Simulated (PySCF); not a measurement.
**Ethylene oxide (C2H4O): NMR shifts, electronic excitations and K edges in gas and solvents**

Aim: compute the NMR shifts, electronic excitations and K edges of Ethylene oxide (C2H4O) (`C1CO1`), and see what a dielectric continuum does where one was used.

Computed with PySCF 2.14.0, with density-fitted response routines of our own, on a single molecule, in the gas phase or a continuum. Atoms are numbered from 0 throughout.

**What was measured.**

NIST CCCBDB Release 22 (SRD 101), experimental dipoles reports, for the gas: dipole moment 1.89 D.

NIST CCCBDB Release 22 (SRD 101), experimental polarizabilities reports, for the gas: polarisability 4.431 Å³.

The results are compared with them further down.

### 1 The molecule as given

7 atoms, charge 0, multiplicity 1; geometry from: GFN2-xTB.

Bonds of the start (Å): C0–C1 1.46, C1–O2 1.39, O2–C0 1.39, C0–H3 1.08, C0–H4 1.08, C1–H5 1.08, C1–H6 1.08.

### 2 Relaxing the molecule at PBE0-D3(BJ)/def2-SVP

Job settings and geometry (Å):

```
{"job": {"xc": "PBE0", "basis": "def2-SVP", "d3": "d3bj", "grid": 1, "kind": "geom"}, "charge": 0, "multiplicity": 1}
C     -0.730097    -0.000527    -0.051103
C      0.731531     0.014585    -0.036659
O     -0.008990    -0.181090     1.128998
H     -1.272079     0.934719    -0.134377
H     -1.250988    -0.874677    -0.425209
H      1.255939     0.960681    -0.109549
H      1.278018    -0.848785    -0.399179
```

The log of the run:

```text
step   0  E = -153.49894031  max force = 0.013615
step   1  E = -153.49964462  max force = 0.001554
step   2  E = -153.49965022  max force = 0.000238
optimisation converged
```

Wall time 5.2 s (1 thread, shared host).

Step by step:

```
step  energy from step 0 (eV)  largest force component (eV/Å)
   0                   0.0000                          0.7001
   1                  -0.0192                          0.0799
   2                  -0.0193                          0.0122
```

Distances of close pairs at the start and the end, largest changes first:

```
 bond  before (Å)  after (Å)  change (Å)
C0–H3       1.084      1.098      +0.014
C1–H5       1.084      1.098      +0.014
C0–H4       1.084      1.098      +0.014
C1–H6       1.084      1.098      +0.014
C0–O2       1.395      1.406      +0.012
C1–O2       1.395      1.406      +0.012
C0–C1       1.462      1.462      +0.001
```

The final coordinates are the input of the step that follows.

```
                         at the end point                   value
  point group (found at 0.08 Å tolerance)                     C2v
rotational constants (GHz, main isotopes)  26.375, 22.130, 14.406
                        dipole moment (D)                    1.87
```

### 3 NMR shieldings: PBE0/pcSseg-1 in chloroform

Job settings and geometry (Å):

```
{"job": {"kind": "nmr", "xc": "PBE0", "basis": "pcSseg-1", "solvent": "chloroform", "pop": true}, "charge": 0, "multiplicity": 1}
C     -0.690494    -0.006170     0.040779
C      0.771821     0.009362     0.051791
O      0.033910    -0.199059     1.230656
H     -1.242045     0.940287    -0.037247
H     -1.222460    -0.886174    -0.344592
H      1.304249     0.967333    -0.017901
H      1.328099    -0.859136    -0.325221
```

Method: GIAO PBE0/pcSseg-1 NMR shielding, non-relativistic, IEF-PCM chloroform.

The log of the run:

```text
coarse grid: 5744 points
cycle   1  E = -153.5265603647  dE =  4.031e-01  |g| = 4.917e-01  |ddm| = 2.194e+00
cycle   2  E = -153.4679528244  dE =  5.861e-02  |g| = 7.608e-01  |ddm| = 7.416e-01
cycle   3  E = -153.5709354013  dE = -1.030e-01  |g| = 4.328e-02  |ddm| = 4.629e-01
cycle   4  E = -153.5712692429  dE = -3.338e-04  |g| = 1.536e-02  |ddm| = 3.231e-02
cycle   5  E = -153.5713224316  dE = -5.319e-05  |g| = 4.128e-03  |ddm| = 1.232e-02
cycle   6  E = -153.5713259808  dE = -3.549e-06  |g| = 1.339e-04  |ddm| = 2.797e-03
final grid: 55112 points
cycle   7  E = -153.5995173311  dE = -8.278e-06  |g| = 9.569e-03  |ddm| = 1.303e-02
cycle   8  E = -153.5994955401  dE =  2.179e-05  |g| = 1.470e-02  |ddm| = 1.165e-02
cycle   9  E = -153.5995338702  dE = -3.833e-05  |g| = 9.467e-04  |ddm| = 7.304e-03
cycle  10  E = -153.5995340607  dE = -1.905e-07  |g| = 5.985e-05  |ddm| = 6.631e-04
cycle  11  E = -153.5995340615  dE = -8.161e-10  |g| = 1.083e-05  |ddm| = 4.760e-05
converged SCF energy = -153.5995340615

GIAO shielding tensors (ppm)
atom      isotropic    diamagn.    paramagn.     s11        s22        s33       span
  0 C      145.209     249.412    -104.203     91.091    159.681    184.854     93.763
  1 C      145.206     249.654    -104.447     91.101    159.675    184.843     93.742
  2 O      350.873     395.134     -44.261    196.751    407.322    448.546    251.795
  3 H       28.664      28.935      -0.271     23.203     26.153     36.636     13.433
  4 H       28.659      28.950      -0.291     23.196     26.157     36.624     13.428
  5 H       28.664      28.929      -0.265     23.203     26.153     36.636     13.434
  6 H       28.659      28.944      -0.285     23.195     26.158     36.624     13.429
```

It took 5.1 s on 1 thread, shared host.

The references, computed at this level on geometries of the same kind, shield at (ppm): 1H TMS 31.25, 13C TMS 185.2, 17O H2O 341.0. Their shielding less the atom's gives the shift. The references are single molecules in the same continuum, so shifts against H2O, NH3, PH3, H3PO4 or CFCl3 are not on the usual liquid scales and can be off by tens of ppm. Atoms listed in one row are averaged.

```
         atoms                         environment  σ (ppm)  δ (ppm)
        C0, C1                 epoxide ring carbon    145.2     40.0
H3, H4, H5, H6  hydrogen on an epoxide ring carbon    28.66     2.59
            O2                        ether oxygen    350.9     -9.9
```

The run also stored atomic charges by several schemes (e):

```
 atoms  Mulliken    IAO  Hirshfeld  ESP fit
C0, C1     -0.05  -0.08      -0.02    -0.17
    O2     -0.45  -0.42      -0.19    -0.28
```

Mayer bond orders: C0–C1 1.05, C1–O2 0.93, O2–C0 0.93.

Ring of atoms C0, C1, O2: NICS(0) -46.0, NICS(1) -5.7, NICS(1)zz -22.5 ppm (means of both faces).

In rings of three or four atoms NICS is ruled by the nearby σ bonds, so it says little on aromaticity.

### 4 Nuclear shieldings: PBE0/pcSseg-1 in tetrahydrofuran

The job, as its differences from that of step 3:

```diff
@@ -1,2 +1,2 @@
-{"job": {"kind": "nmr", "xc": "PBE0", "basis": "pcSseg-1", "solvent": "chloroform", "pop": true}, "charge": 0, "multiplicity": 1}
+{"job": {"kind": "nmr", "xc": "PBE0", "basis": "pcSseg-1", "solvent": "tetrahydrofuran", "pop": false}, "charge": 0, "multiplicity": 1}
 C     -0.690494    -0.006170     0.040779
```

With the program's defaults for keys left out, this is: GIAO PBE0/pcSseg-1 NMR shielding, non-relativistic, IEF-PCM tetrahydrofuran.

The log of the run:

```text
coarse grid: 5744 points
cycle   1  E = -153.5277876963  dE =  4.019e-01  |g| = 4.895e-01  |ddm| = 2.194e+00
cycle   2  E = -153.4714002553  dE =  5.639e-02  |g| = 7.516e-01  |ddm| = 7.241e-01
cycle   3  E = -153.5715345500  dE = -1.001e-01  |g| = 4.283e-02  |ddm| = 4.513e-01
cycle   4  E = -153.5718621739  dE = -3.276e-04  |g| = 1.501e-02  |ddm| = 3.170e-02
cycle   5  E = -153.5719129070  dE = -5.073e-05  |g| = 4.062e-03  |ddm| = 1.203e-02
cycle   6  E = -153.5719163520  dE = -3.445e-06  |g| = 1.302e-04  |ddm| = 2.740e-03
final grid: 55112 points
cycle   7  E = -153.6001032155  dE = -8.313e-06  |g| = 9.562e-03  |ddm| = 1.303e-02
cycle   8  E = -153.6000817890  dE =  2.143e-05  |g| = 1.463e-02  |ddm| = 1.160e-02
cycle   9  E = -153.6001197413  dE = -3.795e-05  |g| = 9.321e-04  |ddm| = 7.236e-03
cycle  10  E = -153.6001199257  dE = -1.844e-07  |g| = 5.679e-05  |ddm| = 6.486e-04
cycle  11  E = -153.6001199265  dE = -7.358e-10  |g| = 1.058e-05  |ddm| = 4.569e-05
converged SCF energy = -153.6001199265

GIAO shielding tensors (ppm)
atom      isotropic    diamagn.    paramagn.     s11        s22        s33       span
  0 C      145.193     249.430    -104.237     90.995    159.704    184.881     93.886
  1 C      145.191     249.672    -104.481     91.004    159.698    184.870     93.865
  2 O      351.903     395.336     -43.433    198.269    408.239    449.201    250.932
  3 H       28.637      28.913      -0.277     23.181     26.113     36.615     13.434
  4 H       28.631      28.928      -0.297     23.174     26.118     36.603     13.429
  5 H       28.637      28.908      -0.271     23.181     26.114     36.615     13.434
  6 H       28.632      28.922      -0.291     23.173     26.118     36.603     13.429
```

Run time: 3.5 s. Hardware: 1 thread, shared host.

In short: δ C0 40.1, O2 -10.1, H3 2.61 ppm (means over like atoms).

### 5 NMR shieldings: WP04/pcSseg-1 in chloroform

The job, as its differences from that of step 4:

```diff
@@ -1,2 +1,2 @@
-{"job": {"kind": "nmr", "xc": "PBE0", "basis": "pcSseg-1", "solvent": "tetrahydrofuran", "pop": false}, "charge": 0, "multiplicity": 1}
+{"job": {"kind": "nmr", "xc": "WP04", "basis": "pcSseg-1", "solvent": "chloroform", "pop": false}, "charge": 0, "multiplicity": 1}
 C     -0.690494    -0.006170     0.040779
```

Method: GIAO WP04/pcSseg-1 NMR shielding, non-relativistic, IEF-PCM chloroform.

The log of the run:

```text
coarse grid: 5744 points
cycle   1  E = -157.1000908238  dE =  3.789e-01  |g| = 7.837e-01  |ddm| = 2.251e+00
cycle   2  E = -156.8670921165  dE =  2.330e-01  |g| = 1.346e+00  |ddm| = 1.324e+00
cycle   3  E = -157.2055740638  dE = -3.385e-01  |g| = 1.241e-01  |ddm| = 9.573e-01
cycle   4  E = -157.2083607838  dE = -2.787e-03  |g| = 4.889e-02  |ddm| = 9.447e-02
cycle   5  E = -157.2089222296  dE = -5.614e-04  |g| = 6.392e-03  |ddm| = 3.440e-02
cycle   6  E = -157.2089294425  dE = -7.213e-06  |g| = 5.214e-04  |ddm| = 3.623e-03
final grid: 55112 points
cycle   7  E = -157.2500968678  dE = -2.168e-05  |g| = 8.636e-03  |ddm| = 1.443e-02
cycle   8  E = -157.2500715092  dE =  2.536e-05  |g| = 1.469e-02  |ddm| = 1.116e-02
cycle   9  E = -157.2501105835  dE = -3.907e-05  |g| = 1.378e-03  |ddm| = 7.352e-03
cycle  10  E = -157.2501109735  dE = -3.900e-07  |g| = 1.109e-04  |ddm| = 9.331e-04
cycle  11  E = -157.2501109762  dE = -2.729e-09  |g| = 1.611e-05  |ddm| = 8.225e-05
cycle  12  E = -157.2501109763  dE = -4.724e-11  |g| = 3.690e-06  |ddm| = 1.090e-05
converged SCF energy = -157.2501109763

GIAO shielding tensors (ppm)
atom      isotropic    diamagn.    paramagn.     s11        s22        s33       span
  0 C      130.332     250.378    -120.046     75.997    145.162    169.837     93.840
  1 C      130.330     250.609    -120.279     76.009    145.157    169.826     93.817
  2 O      327.652     398.356     -70.704    175.527    378.647    428.782    253.255
  3 H       28.957      29.456      -0.498     23.902     26.778     36.192     12.289
  4 H       28.953      29.477      -0.525     23.895     26.782     36.180     12.285
  5 H       28.958      29.433      -0.476     23.902     26.779     36.192     12.290
  6 H       28.953      29.455      -0.502     23.895     26.782     36.180     12.285
```

Wall time 4.1 s (1 thread, shared host).

Key values: δ C0 42.8, O2 -2.8, H3 2.59 ppm (means over like atoms).

### 6 Nuclear shieldings: wB97X-D/pcSseg-1 in chloroform

The job, as its differences from that of step 5:

```diff
@@ -1,2 +1,2 @@
-{"job": {"kind": "nmr", "xc": "WP04", "basis": "pcSseg-1", "solvent": "chloroform", "pop": false}, "charge": 0, "multiplicity": 1}
+{"job": {"kind": "nmr", "xc": "wB97X-D", "basis": "pcSseg-1", "solvent": "chloroform", "pop": false}, "charge": 0, "multiplicity": 1}
 C     -0.690494    -0.006170     0.040779
```

Method: GIAO wB97X-D/pcSseg-1 NMR shielding, non-relativistic, IEF-PCM chloroform.

The log of the run:

```text
coarse grid: 5744 points
cycle   1  E = -153.6341614124  dE =  4.858e-01  |g| = 5.753e-01  |ddm| = 2.174e+00
cycle   2  E = -153.6120723753  dE =  2.209e-02  |g| = 7.075e-01  |ddm| = 6.476e-01
cycle   3  E = -153.6959146208  dE = -8.384e-02  |g| = 2.826e-02  |ddm| = 3.471e-01
cycle   4  E = -153.6960635016  dE = -1.489e-04  |g| = 6.865e-03  |ddm| = 1.827e-02
cycle   5  E = -153.6960738693  dE = -1.037e-05  |g| = 2.259e-03  |ddm| = 7.278e-03
cycle   6  E = -153.6960751002  dE = -1.231e-06  |g| = 3.010e-04  |ddm| = 1.806e-03
final grid: 55112 points
cycle   7  E = -153.7249498388  dE = -9.377e-05  |g| = 3.207e-03  |ddm| = 2.313e-02
cycle   8  E = -153.7249510607  dE = -1.222e-06  |g| = 2.755e-03  |ddm| = 4.716e-03
cycle   9  E = -153.7249523089  dE = -1.248e-06  |g| = 6.336e-04  |ddm| = 1.606e-03
cycle  10  E = -153.7249523848  dE = -7.589e-08  |g| = 1.881e-04  |ddm| = 6.049e-04
cycle  11  E = -153.7249523931  dE = -8.306e-09  |g| = 3.438e-05  |ddm| = 2.117e-04
cycle  12  E = -153.7249523937  dE = -5.182e-10  |g| = 8.069e-06  |ddm| = 7.214e-05
converged SCF energy = -153.7249523937

GIAO shielding tensors (ppm)
atom      isotropic    diamagn.    paramagn.     s11        s22        s33       span
  0 C      145.018     249.434    -104.416     91.246    159.774    184.035     92.789
  1 C      145.015     249.679    -104.663     91.255    159.767    184.024     92.769
  2 O      352.732     396.155     -43.423    199.738    409.682    448.777    249.040
  3 H       28.746      29.079      -0.332     23.332     26.225     36.683     13.351
  4 H       28.741      29.093      -0.352     23.324     26.229     36.669     13.345
  5 H       28.746      29.070      -0.324     23.331     26.225     36.682     13.351
  6 H       28.741      29.085      -0.344     23.323     26.230     36.670     13.346
```

It took 4.2 s on 1 thread, shared host.

Key values: δ C0 40.3, O2 -13.1, H3 2.62 ppm (means over like atoms).

(Part 1 of 2 ends here.)
